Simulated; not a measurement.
### Question
CsPbBr₃ (cubic perovskite, space group No. 221) is relaxed with the unnamed program at the r²SCAN level (PAW). What lattice parameters of the conventional cell result?

### Answer
a = 5.934 Å.

### Question
Is it a metal or does it have a gap at this level?

### Answer
A gap of 2.03 eV, direct.

Measured, for comparison: a (Å) 5.874 [high temperature; as given in Roberto L. Moreira, Anderson Dias, Journal of Physics and Chemistry of Solids (2007), arXiv:cond-mat/0703451] against 5.934. The calculation is for a static lattice.

Space group Pm-3m (cubic perovskite). This is a known high-temperature phase of the composition, computed here at zero pressure and temperature. The r²SCAN relaxation kept the symmetry of its start; its stability against distortions is not shown here. Scalar-relativistic: spin–orbit coupling is off unless named, which matters more the heavier the elements.

Potentials: the later of the program's two PAW sets.
